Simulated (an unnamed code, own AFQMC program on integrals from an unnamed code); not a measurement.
# AlN (singlet): quantum Monte Carlo beside coupled cluster, cc-pVQZ

How near does AFQMC come to the top of the ladder for AlN (singlet)?

Program: unnamed code, Gaussian basis, and an in-house AFQMC program on its integrals; all values are calculated. Level of theory: cc-pVQZ, frozen cores. These are calculated values, not measurements.

To be run: PBE (unrestricted); CCSD(T) on RHF; r2SCAN (unrestricted); CCSDT(Q) on RHF; PBE0 (unrestricted); B3LYP (unrestricted); wB97M-V (unrestricted); B2PLYP (unrestricted); Phaseless AFQMC, CISD trial on RHF; UHF; CCSD(T) on UHF; CCSDT(Q) on UHF; Phaseless AFQMC, CISD trial on UHF.

## (1) What is computed

The geometry is a PBE0/def2-TZVP stationary point (not a proven minimum) of the parent state, kept for this charge and spin.

2 atoms, charge 0, spin multiplicity 1.

Atoms are counted from 1 here; the program's logs count them from 0.

Bond lengths: Al1–N2 1.789 Å.

Coordinates:

```xyz
2
charge 0, multiplicity 1
Al    0.0000    0.0000    0.0000
N     0.0000    0.0000    1.7893
```

## (2) PBE (unrestricted)

Contents of in.yaml:

```yaml
crystal:
  periodic: [false, false, false]
  atoms:
    - {symbol: Al, position_ang: [0.000000, 0.000000, 0.000000]}
    - {symbol: N, position_ang: [0.000000, 0.000000, 1.789283]}
basis:
  gaussian: {orbitals: cc-pVQZ}
magnetization: {spin_polarized: true, initial_magnetization: 0}
hamiltonian: {xc: {name: PBE}}
output: {orbitals: {seedname: orbitals}}
```

On the command line:

```console
dft run in.yaml --threads 1 --pin off --events-out ev --progress --plain --max-ram 5632MiB --backend cpu
```

What it wrote:

```text
Functional definition: PBE
  name "PBE"
  cite "Perdew, Burke & Ernzerhof, Phys. Rev. Lett. 77, 3865 (1996) doi:10.1103/PhysRevLett.77.3865"
  parent pbe
  parameter kappa = 0.804
  parameter beta = 0.06672455060314922
  exchange = pbe_x(kappa = kappa, mu = beta*pi^2/3)
  correlation = pbe_c(beta = beta)
478 factors; their error is unknown
mean field evaluation 1: about -8044.9494 eV, gradient 7.6e1 eV
mean field evaluation 2: about -7822.9962 eV, gradient 1.1e2 eV
mean field evaluation 4: about -8075.9675 eV, gradient 1.8e1 eV
mean field evaluation 8: about -8075.2964 eV, gradient 1.1e1 eV
mean field evaluation 16: about -8077.5379 eV, gradient 1.7e-5 eV
mean field evaluation 32: about -8078.2723 eV, gradient 6.4e-2 eV
mean field evaluation 64: about -8044.9494 eV, gradient 7.6e1 eV
mean field evaluation 96: about -8072.7375 eV, gradient 3.8e-1 eV
mean field evaluation 128: about -8077.4770 eV, gradient 1.1e0 eV
mean field evaluation 160: about -8078.2723 eV, gradient 4.6e-5 eV
mean field evaluation 192: about -8078.0140 eV, gradient 6.8e0 eV
a density is far from that of the atoms, so the factors are made again for it
692 factors; integrals over basis functions are off by at most 8.7e-4 eV
mean field evaluation 224: about -8078.2723 eV, gradient 2.9e-6 eV
mean field -8078.27232383 eV, -296.8710322511 hartree, gradient 2.9e-6 eV, S^2 1.012078; 0 other end points of the search recorded, 0 dependent functions left out
reference -8078.27235936 eV, -296.8710335568 hartree; 10, 10 occupied and 104, 104 virtual orbitals, 692 factors
Total energy: -8078.27235936 eV, -296.8710335568 hartree
```

Run time: 17 s. Hardware: 1 thread of AMD EPYC 7R13 (Zen 3), shared host; peak memory 1.8 GiB.

From the report: ⟨S²⟩ of the determinant 1.012 (pure singlet: 0.00). The determinant is far from a pure spin state, so its energy mixes those of several spin states (harmless only where they are near-degenerate, as at dissociation).

## (3) CCSD(T) on RHF

Contents of in.yaml:

```yaml
crystal:
  periodic: [false, false, false]
  atoms:
    - {symbol: Al, position_ang: [0.000000, 0.000000, 0.000000]}
    - {symbol: N, position_ang: [0.000000, 0.000000, 1.789283]}
basis:
  gaussian: {orbitals: cc-pVQZ}
magnetization: {spin_polarized: false}
correlation: {method: ccsd_t, electrons: outside_noble_gas, hamiltonian_folder: ham}
```

On the command line:

```console
dft run in.yaml --threads 1 --pin off --events-out ev --progress --plain --max-ram 16896MiB --backend cuda --devices 0, --max-vram 18GiB
```

What it wrote, cut to the lines that bear on the results:

```text
Functional definition: HF
  name "HF"
  cite "Fock, Z. Phys. 61, 126 (1930) doi:10.1007/BF01340294"
  parent pbe
[...]
692 factors; integrals over basis functions are off by at most 8.7e-4 eV
[...]
mean field -8060.74733724 eV, -296.2270008729 hartree, gradient 1.9e-6 eV, S^2 0.000000; 13 other end points of the search recorded, 0 dependent functions left out; unrestricted orbitals would lower it
determinant -8060.74733724 eV, -296.2270008729 hartree, with singles and doubles -8067.62338032 eV, -296.4796907952 hartree
determinant -8059.95769381 eV, -296.1979820119 hartree, with singles and doubles -8068.22838219 eV, -296.5019242039 hartree
determinant -8051.93705002 eV, -295.9032287894 hartree, with singles and doubles -8059.07447812 eV, -296.1655244342 hartree
[...]
unrestricted determinant -8062.57810635 eV, -296.2942803968 hartree, S^2 1.1633
6 core orbitals not correlated: weight in the atoms' cores, before any rotation towards them, 1.000 or more for the frozen orbitals, at most 0.000 for the correlated occupied ones
reference -8059.95769381 eV, -296.1979820119 hartree; 4, 4 occupied and 104, 104 virtual orbitals, 692 factors
second order -7.12947434 eV of doubles, -0.00000000 eV of singles
cycle   1  -8.04799032 eV  change   -3.9e-1 eV  update   4.4e-2
[...]
cycle  16  -8.13594675 eV  change    1.9e-6 eV  update   2.6e-6
perturbative correction -0.78374298 eV, -0.0288020234 hartree
Total energy: -8068.87738354 eV, -296.5257745635 hartree
```

Wall time 22 s (1 × NVIDIA H100 80GB HBM3 with 1 thread of AMD EPYC 7R13 (Zen 3), shared host); peak host memory 1.8 GiB.

From the report: correlation -8.9197 eV; T1 0.123; largest double amplitude 0.18.

This run also writes the integrals to the folder ham.

## (4) r2SCAN (unrestricted)

Contents of in.yaml:

```yaml
crystal:
  periodic: [false, false, false]
  atoms:
    - {symbol: Al, position_ang: [0.000000, 0.000000, 0.000000]}
    - {symbol: N, position_ang: [0.000000, 0.000000, 1.789283]}
basis:
  gaussian: {orbitals: cc-pVQZ}
magnetization: {spin_polarized: true, initial_magnetization: 0}
hamiltonian: {xc: {name: r2SCAN}}
```

On the command line:

```console
dft run in.yaml --threads 1 --pin off --events-out ev --progress --plain --max-ram 5632MiB --backend cpu
```

What it wrote, cut to the lines that bear on the results:

```text
Functional definition: r2SCAN
  name "r2SCAN"
  cite "Furness, Kaplan, Ning, Perdew & Sun, J. Phys. Chem. Lett. 11, 8208 (2020) doi:10.1021/acs.jpclett.0c02405"
  cite "Furness, Kaplan, Ning, Perdew & Sun, J. Phys. Chem. Lett. 11, 9248 (2020) doi:10.1021/acs.jpclett.0c03077"
  parent r2scan
[...]
478 factors; their error is unknown
[...]
mean field -8082.04592431 eV, -297.0097095109 hartree, gradient 8.2e-6 eV, S^2 1.023937; 15 other end points of the search recorded, 0 dependent functions left out
reference -8082.04594244 eV, -297.0097101770 hartree; 10, 10 occupied and 104, 104 virtual orbitals, 478 factors
Total energy: -8082.04594244 eV, -297.0097101770 hartree
```

Wall time 30 s (1 thread of AMD EPYC 7R13 (Zen 3), shared host); peak memory 1.8 GiB.

From the report: ⟨S²⟩ of the determinant 1.024 (pure singlet: 0.00). The determinant is far from a pure spin state, so its energy mixes those of several spin states (harmless only where they are near-degenerate, as at dissociation).

## (5) CCSDT(Q) on RHF

Edit in.yaml of step 4 so:

```diff
@@ -7,3 +7,3 @@
   gaussian: {orbitals: cc-pVQZ}
-magnetization: {spin_polarized: true, initial_magnetization: 0}
-hamiltonian: {xc: {name: r2SCAN}}
+magnetization: {spin_polarized: false}
+correlation: {method: ccsdt_q, electrons: outside_noble_gas}
```

On the command line:

```console
dft run in.yaml --threads 1 --pin off --events-out ev --progress --plain --max-ram 16896MiB --backend cuda --devices 0, --max-vram 18GiB
```

What it wrote, cut to the lines that bear on the results:

```text
Functional definition: HF
  name "HF"
  cite "Fock, Z. Phys. 61, 126 (1930) doi:10.1007/BF01340294"
  parent pbe
[...]
1299 factors; integrals over basis functions are off by at most 1.8e-7 eV
[...]
mean field -8060.74733853 eV, -296.2270009202 hartree, gradient 2.2e-6 eV, S^2 0.000000; 13 other end points of the search recorded, 0 dependent functions left out; unrestricted orbitals would lower it
determinant -8060.74733853 eV, -296.2270009202 hartree, with singles and doubles -8067.62340136 eV, -296.4796915685 hartree
determinant -8059.95769530 eV, -296.1979820668 hartree, with singles and doubles -8068.22840125 eV, -296.5019249044 hartree
determinant -8051.93705117 eV, -295.9032288315 hartree, with singles and doubles -8059.07448913 eV, -296.1655248388 hartree
[...]
unrestricted determinant -8062.57810791 eV, -296.2942804539 hartree, S^2 1.1633
6 core orbitals not correlated: weight in the atoms' cores, before any rotation towards them, 1.000 or more for the frozen orbitals, at most 0.000 for the correlated occupied ones
reference -8059.95769530 eV, -296.1979820668 hartree; 4, 4 occupied and 104, 104 virtual orbitals, 1299 factors
second order -7.12949595 eV of doubles, -0.00000000 eV of singles
cycle   1  -7.06769640 eV  change    6.2e-2 eV  update   2.0e-1
[...]
cycle  29  -8.86630578 eV  change   -3.5e-7 eV  update   1.4e-7
perturbative correction -0.19319463 eV, -0.0070997717 hartree
Total energy: -8069.01719571 eV, -296.5309125662 hartree
```

It took 34 s on 1 × NVIDIA H100 80GB HBM3 with 1 thread of AMD EPYC 7R13 (Zen 3), shared host; peak host memory 1.8 GiB.

From the report: correlation -9.0595 eV; T1 0.133; largest double amplitude 0.26.

## (6) PBE0 (unrestricted)

Contents of in.yaml:

```yaml
crystal:
  periodic: [false, false, false]
  atoms:
    - {symbol: Al, position_ang: [0.000000, 0.000000, 0.000000]}
    - {symbol: N, position_ang: [0.000000, 0.000000, 1.789283]}
basis:
  gaussian: {orbitals: cc-pVQZ}
magnetization: {spin_polarized: true, initial_magnetization: 0}
hamiltonian: {xc: {name: PBE0}}
output: {orbitals: {seedname: orbitals}}
```

On the command line:

```console
dft run in.yaml --threads 1 --pin off --events-out ev --progress --plain --max-ram 5632MiB --backend cpu
```

What it wrote, cut to the lines that bear on the results:

```text
Functional definition: PBE0
  name "PBE0"
  cite "Adamo & Barone, J. Chem. Phys. 110, 6158 (1999) doi:10.1063/1.478522"
  cite "Perdew, Burke & Ernzerhof, Phys. Rev. Lett. 77, 3865 (1996) doi:10.1103/PhysRevLett.77.3865"
  parent pbe
[...]
508 factors; their error is unknown
[...]
mean field -8078.63576371 eV, -296.8843884202 hartree, gradient 1.2e-6 eV, S^2 1.019933; 9 other end points of the search recorded, 0 dependent functions left out
reference -8078.63578997 eV, -296.8843893852 hartree; 10, 10 occupied and 104, 104 virtual orbitals, 508 factors
Total energy: -8078.63578997 eV, -296.8843893852 hartree
```

Wall time 12 s (1 thread of AMD EPYC 7R13 (Zen 3), shared host); peak memory 1.8 GiB.

From the report: ⟨S²⟩ of the determinant 1.020 (pure singlet: 0.00). The determinant is far from a pure spin state, so its energy mixes those of several spin states (harmless only where they are near-degenerate, as at dissociation).

## (7) B3LYP (unrestricted)

Edit in.yaml of step 6 so:

```diff
@@ -8,3 +8,2 @@
 magnetization: {spin_polarized: true, initial_magnetization: 0}
-hamiltonian: {xc: {name: PBE0}}
-output: {orbitals: {seedname: orbitals}}
+hamiltonian: {xc: {name: B3LYP}}
```

Launched as before.

What it wrote, cut to the lines that bear on the results:

```text
Functional definition: B3LYP
  name "B3LYP"
  cite "Stephens, Devlin, Chabalowski & Frisch, J. Phys. Chem. 98, 11623 (1994) doi:10.1021/j100096a001"
  cite "Becke, Phys. Rev. A 38, 3098 (1988) doi:10.1103/PhysRevA.38.3098"
  cite "Lee, Yang & Parr, Phys. Rev. B 37, 785 (1988) doi:10.1103/PhysRevB.37.785"
  cite "Vosko, Wilk & Nusair, Can. J. Phys. 58, 1200 (1980) doi:10.1139/p80-159"
[...]
503 factors; their error is unknown
[...]
a density is far from that of the atoms, so the factors are made again for it
692 factors; integrals over basis functions are off by at most 8.7e-4 eV
mean field -8084.21318805 eV, -297.0893549843 hartree, gradient 7.0e-6 eV, S^2 1.013470; 0 other end points of the search recorded, 0 dependent functions left out
reference -8084.21337243 eV, -297.0893617600 hartree; 10, 10 occupied and 104, 104 virtual orbitals, 692 factors
Total energy: -8084.21337243 eV, -297.0893617600 hartree
```

Run time: 20 s. Hardware: 1 thread of AMD EPYC 7R13 (Zen 3), shared host; peak memory 1.9 GiB.

From the report: ⟨S²⟩ of the determinant 1.013 (pure singlet: 0.00). The determinant is far from a pure spin state, so its energy mixes those of several spin states (harmless only where they are near-degenerate, as at dissociation).

## (8) wB97M-V (unrestricted)

Edit in.yaml of step 7 so:

```diff
@@ -8,2 +8,3 @@
 magnetization: {spin_polarized: true, initial_magnetization: 0}
-hamiltonian: {xc: {name: B3LYP}}
+hamiltonian: {xc: {name: wB97M-V}}
+output: {orbitals: {seedname: orbitals}}
```

The command is unchanged.

What it wrote, cut to the lines that bear on the results:

```text
Functional definition: wB97M-V
  name "wB97M-V"
  cite "Mardirossian & Head-Gordon, J. Chem. Phys. 144, 214110 (2016) doi:10.1063/1.4952647"
  cite "Becke, J. Chem. Phys. 107, 8554 (1997) doi:10.1063/1.475007"
  cite "Vydrov & Van Voorhis, J. Chem. Phys. 133, 244103 (2010) doi:10.1063/1.3521275"
  # Of w^i u^j: cxij and so on, Table III.
[...]
  gx(w, u) = 1 - cx + cx01*u + cx10*w
  gss(w, u) = css00 + css04*u^4 + css10*w + css20*w^2 + css43*w^4*u^3
  gos(w, u) = cos00 + cos10*w + (cos20 + cos21*u)*w^2 + (cos60 + cos61*u)*w^6
[...]
      + integral(e_c_pw_mod_opposite_spin*gos(b97_w_opposite, b97_u_opposite)) + vv10(b, c)
485 factors; their error is unknown
129 factors; integrals over basis functions are off by at most 5.2e-5 eV
[...]
mean field -8082.59253750 eV, -297.0297971750 hartree, gradient 6.4e-6 eV, S^2 1.011413; 11 other end points of the search recorded, 0 dependent functions left out
reference -8082.59257847 eV, -297.0297986808 hartree; 10, 10 occupied and 104, 104 virtual orbitals, 485 factors
Total energy: -8082.59257847 eV, -297.0297986808 hartree
```

Wall time 41 s (1 thread of AMD EPYC 7R13 (Zen 3), shared host); peak memory 1.9 GiB.

From the report: ⟨S²⟩ of the determinant 1.011 (pure singlet: 0.00). The determinant is far from a pure spin state, so its energy mixes those of several spin states (harmless only where they are near-degenerate, as at dissociation).

## (9) B2PLYP (unrestricted)

Edit in.yaml of step 8 so:

```diff
@@ -8,3 +8,3 @@
 magnetization: {spin_polarized: true, initial_magnetization: 0}
-hamiltonian: {xc: {name: wB97M-V}}
-output: {orbitals: {seedname: orbitals}}
+hamiltonian: {xc: {name: B2PLYP}}
+correlation: {electrons: outside_noble_gas}
```

Same command.

What it wrote, cut to the lines that bear on the results:

```text
Functional definition: B2PLYP
  name "B2PLYP"
  cite "Grimme, J. Chem. Phys. 124, 034108 (2006) doi:10.1063/1.2148954"
  cite "Becke, Phys. Rev. A 38, 3098 (1988) doi:10.1103/PhysRevA.38.3098"
  cite "Lee, Yang & Parr, Phys. Rev. B 37, 785 (1988) doi:10.1103/PhysRevB.37.785"
[...]
692 factors; integrals over basis functions are off by at most 8.7e-4 eV
[...]
mean field -8077.36231975 eV, -296.8375902180 hartree, gradient 2.2e-6 eV, S^2 1.054363; 11 other end points of the search recorded, 0 dependent functions left out
6 core orbitals not correlated: weight in the atoms' cores, before any rotation towards them, 1.000 or more for the frozen orbitals, at most 0.000 for the correlated occupied ones
reference -8077.36243383 eV, -296.8375944105 hartree; 4, 4 occupied and 104, 104 virtual orbitals, 692 factors
second order -6.78451486 eV of doubles, -0.00000000 eV of singles
Total energy: -8079.19425284 eV, -296.9049125175 hartree
```

It took 25 s on 1 thread of AMD EPYC 7R13 (Zen 3), shared host; peak memory 1.9 GiB.

From the report: ⟨S²⟩ of the determinant 1.054 (pure singlet: 0.00). The determinant is far from a pure spin state, so its energy mixes those of several spin states (harmless only where they are near-degenerate, as at dissociation).

## (10) Phaseless AFQMC, CISD trial on RHF

It reads the integrals that the CCSD(T) run on this determinant wrote.

On the command line:

```console
afqmc ham --method phaseless --trial cisd --walkers 1000 --populations 20 --least-time 60 --time-step 0.005 --steps-per-block 50 --equilibration-blocks 28 --max-blocks 4000 --target-error 0.00017 --factor-cut 1e-05 --seed 7765 --release-times 0.24,0.5,1,1.5 --release-step 0.02 --release-every 3 --taylor-order 6
```

What it wrote:

```text
orbitals 108  electrons 4 4  factors 691 of 692
reference energy -296.19798201 Eh
CCSD correlation -0.29899057 Eh in 16 cycles, weight of the determinant in the CISD state 0.6384
energy of the start -296.496965 Eh
 block  time / (1/Eh)  mean weight  energy / Eh
     1     0.250  1.0000  -296.495746
     2     0.500  0.9985  -296.499437
     3     0.750  0.9999  -296.504209
     4     1.000  1.0001  -296.506942
     5     1.250  0.9993  -296.509612
     6     1.500  1.0006  -296.511756
     7     1.750  0.9995  -296.512607
     8     2.000  1.0003  -296.514512
     9     2.250  0.9999  -296.517837
    10     2.500  0.9995  -296.516167
    16     4.000  0.9995  -296.521559
    31     7.750  0.9999  -296.519853
    46    11.500  1.0006  -296.520751
    61    15.250  1.0001  -296.518144
    76    19.000  0.9994  -296.519763
    91    22.750  1.0008  -296.522097
   106    26.500  1.0009  -296.517044
   121    30.250  1.0002  -296.514527
   136    34.000  1.0002  -296.515432
   151    37.750  0.9995  -296.521789
   166    41.500  1.0004  -296.523467
   181    45.250  1.0006  -296.520523
   196    49.000  0.9998  -296.514644
   211    52.750  0.9995  -296.515333
   226    56.500  0.9998  -296.524983
   241    60.250  0.9999  -296.524016
   256    64.000  0.9997  -296.521981
   271    67.750  1.0006  -296.519268
   286    71.500  1.0008  -296.519711
   301    75.250  0.9998  -296.515693
   316    79.000  1.0001  -296.516786
   331    82.750  1.0005  -296.517437
   346    86.500  0.9999  -296.520649
   361    90.250  1.0012  -296.518621
   376    94.000  0.9994  -296.522110
   391    97.750  0.9997  -296.518166
   406   101.500  1.0000  -296.518018
   421   105.250  1.0012  -296.513798
   436   109.000  1.0004  -296.524787
   451   112.750  1.0003  -296.518671
   466   116.500  1.0006  -296.516152
   481   120.250  0.9998  -296.521002
   496   124.000  0.9992  -296.525072
   511   127.750  1.0003  -296.524311
   526   131.500  1.0005  -296.519052
   541   135.250  0.9992  -296.513993
   556   139.000  0.9997  -296.525773
   571   142.750  0.9992  -296.518395
   586   146.500  0.9994  -296.516702
   601   150.250  1.0001  -296.520497
   616   154.000  0.9989  -296.515833
   631   157.750  1.0012  -296.517924
error from the spread of 20 populations
released: time / (1/Eh)  energy / Eh  error  mean overlap
  0.24  -296.520796  0.000269  0.9969
  0.50  -296.522164  0.000255  0.9948
  1.00  -296.523198  0.000257  0.9904
  1.50  -296.524421  0.000393  0.9845
energy -296.519513 +/- 0.000284 Eh
```

Energy -8068.7070 ± 0.0077 eV. Caveats: constraint bias not in the error; error above the target.

## (11) UHF

Edit in.yaml of step 9 so:

```diff
@@ -8,3 +8,3 @@
 magnetization: {spin_polarized: true, initial_magnetization: 0}
-hamiltonian: {xc: {name: B2PLYP}}
-correlation: {electrons: outside_noble_gas}
+hamiltonian: {xc: hf}
+output: {orbitals: {seedname: orbitals}}
```

On the command line:

```console
dft run in.yaml --threads 1 --pin off --events-out ev --progress --plain --max-ram 16896MiB --backend cuda --devices 0, --max-vram 18GiB
```

What it wrote, cut to the lines that bear on the results:

```text
Functional definition: HF
  name "HF"
  cite "Fock, Z. Phys. 61, 126 (1930) doi:10.1007/BF01340294"
  parent pbe
[...]
601 factors; their error is unknown
[...]
mean field -8062.57775139 eV, -296.2942673520 hartree, gradient 4.8e-6 eV, S^2 1.163281; 15 other end points of the search recorded, 0 dependent functions left out
reference -8062.57775139 eV, -296.2942673520 hartree; 10, 10 occupied and 104, 104 virtual orbitals, 601 factors
Total energy: -8062.57775139 eV, -296.2942673520 hartree
```

Wall time 6.5 s (1 × NVIDIA H100 80GB HBM3 with 1 thread of AMD EPYC 7R13 (Zen 3), shared host); peak host memory 1.9 GiB.

From the report: ⟨S²⟩ of the determinant 1.163 (pure singlet: 0.00). The determinant is far from a pure spin state, so its energy mixes those of several spin states (harmless only where they are near-degenerate, as at dissociation).

(Continued in part 2 of 2.)
